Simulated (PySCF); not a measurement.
## `[C-]#[O+]`: ΔSCF against reference XPS values

Measured values to reproduce (core binding energies): C 1s of C1 296.21 eV [2]; C 1s of C1 296.23 eV [3]; C 1s of C1 296.23 eV [4]; C 1s of C1 296.23 eV [5]; C 1s of C1 296.24 eV [6]. Sources and the comparison follow the method.

CO.
SMILES with atom numbers: `[C-:1]#[O+:2]`

Computed with delta-SCF UKS SCAN, pcX-3 on the ionised atom, pcseg-2 elsewhere, spin-free X2C (PySCF). Vertical ΔSCF values, vacuum level as zero.

| atom | environment | level | this calculation (eV) | reference (eV) | difference (eV) | source |
| --- | --- | --- | --- | --- | --- | --- |
| C1 | carbon bonded to O | C 1s | 296.25 | 296.18 | +0.07 | [1] |
| C1 | carbon bonded to O | C 1s | 296.25 | 296.21 | +0.04 | [2] |
| C1 | carbon bonded to O | C 1s | 296.25 | 296.23 | +0.02 | [3] |
| C1 | carbon bonded to O | C 1s | 296.25 | 296.23 | +0.02 | [4] |
| C1 | carbon bonded to O | C 1s | 296.25 | 296.23 | +0.02 | [5] |
| C1 | carbon bonded to O | C 1s | 296.25 | 296.24 | +0.01 | [6] |
| C1 | carbon bonded to O | C 1s | 296.25 | 296.26 | -0.01 | [7] |
| C1 | carbon bonded to O | C 1s | 296.25 | 296.35 | -0.10 | [8] |
| C1 | carbon bonded to O | C 1s | 296.25 | 297.60 | -1.35 | [9] |

[1] computed, CVS-FCI/ACVQZ, gas; Reference energies for non-relativistic core ionization potentials, arXiv:2604.05920 Note: vertical, non-relativistic; basis ACVQZ (aug-cc-pCVXZ family as the paper defines it).
[2] measured, gas; Zheng, Zhang, Jin, Southworth, Cheng, Phys. Chem. Chem. Phys. 2022, 24, 13587
[3] measured, gas; Wang, Chong, Molecules 2025, 30, 2887 (The role of exchange energy in modeling core-electron binding energies of strongly polar bonds) Note: vertical.
[4] measured, gas; CORE65 (Golze, Keller, Rinke, J. Phys. Chem. Lett. 2020, 11, 1840), as tabulated in Jana, Herbert, J. Chem. Phys. 2023, 158, 094111, SI
[5] measured, gas; Reference energies for non-relativistic core ionization potentials, arXiv:2604.05920
[6] measured, gas; Arias-Martinez, Cunha, Oosterbaan, Lee, Head-Gordon, Phys. Chem. Chem. Phys. 2022, 24, 20728 (arXiv:2204.13056)
[7] computed, CVS-FCI/ACVTZ, gas; Reference energies for non-relativistic core ionization potentials, arXiv:2604.05920 Note: vertical, non-relativistic; basis ACVTZ (aug-cc-pCVXZ family as the paper defines it).
[8] computed, CVS-ΔCCSD(T)+ΔCVS, SFX2C-1e, CBS(cc-pCVXZ, X=T,Q,5), gas; Zheng, Zhang, Jin, Southworth, Cheng, Phys. Chem. Chem. Phys. 2022, 24, 13587
[9] computed, CVS-FCI/ACVDZ, gas; Reference energies for non-relativistic core ionization potentials, arXiv:2604.05920 Note: vertical, non-relativistic; basis ACVDZ (aug-cc-pCVXZ family as the paper defines it).

Problem. How far is it from the measured entries?

Solution. Over the 3 different measured values (1 distinct line) the mean signed difference is +0.02 eV, the mean unsigned one 0.02 eV and the largest 0.04 eV; the computed references in the table aren't counted. The calculation is vertical and has no vibrational structure, and measured positions depend on the energy calibration.

Problem. What does the calculation give for the levels without a reference value here?

Solution. O2 O 1s 542.49 eV.

Isolated species at its PBE0-D3(BJ)/def2-TZVP geometry, gas phase.

Time and hardware: the PySCF run behind this (2 atoms in its input) needed 4.7 s on one thread of Arm Neoverse N1, with a peak memory of 0.34 GiB. The host was shared with other jobs, which can slow a run.
